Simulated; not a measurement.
We consider rock-salt MgS, described by PBEsol (plane waves, PAW).

Settings: plane-wave cutoff 520 eV, 12×12×12 k mesh, perturbation theory, scalar-relativistic PAW data made under PBE.

Computed at the level's own relaxed cell.

Harmonic phonon frequencies (cm⁻¹; i marks an imaginary mode; at Γ without the LO shift):

```tsv
q point	frequencies
Γ	?
X	124 124 182 269 269 305
L	?
W	?
```

**Question.** Complete the blanks.

**Answer.** 
- Γ, frequencies: 0 0 0 243 243 243
- L, frequencies: 180 180 204 204 293 362
- W, frequencies: 169 169 234 236 288 288

With the long-range field the LO mode at Γ lies at 397 cm⁻¹.

Measured, for comparison: zone-centre TO phonon frequency 240 cm⁻¹ (temperature not stated, not corrected to a static lattice; as tabulated in Chmeruk and Núñez-Valdez (2023), arXiv:2212.11645). Computed less measured: zone-centre TO phonon frequency +1.2 %.

No imaginary mode appears at these points.

The program is a first-principles code.
